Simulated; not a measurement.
LiTaO$_{3}$ (R3c): measured values beside static-lattice DFT from the program (plane waves, PAW), each functional on its own relaxed cell.

Basis and source of the measured values:
- gap: experimental column, as cited; temperature not stated; as given in arXiv:1204.4024
- ΔH_f: room temperature; 298 K; as given in Amanda Wang, Ryan Kingsbury, Matthew McDermott et al., Scientific Reports (2021), doi:10.1038/s41598-021-94550-5

| quantity | measured | LDA |
|---|---|---|
| gap (eV) | 3.93 | (withheld) |
| ΔH_f (eV/atom) | -2.94 | (withheld) |

Some entries are withheld; supply them.


- gap (eV), LDA: 3.82
- ΔH_f (eV/atom), LDA: -2.85

Where the basis is not the static lattice, differences also hold thermal and zero-point effects, which the calculations leave out.

The cell was relaxed under the symmetry of its start. Rows with no word on spin ran without spin polarisation. Spin–orbit coupling is left out wherever it is not named.

Potentials: the later of the program's two PAW sets.

The program is a plane-wave DFT code.

Formation energies count from the lowest solids of the elements computed at the same level, not from gases.
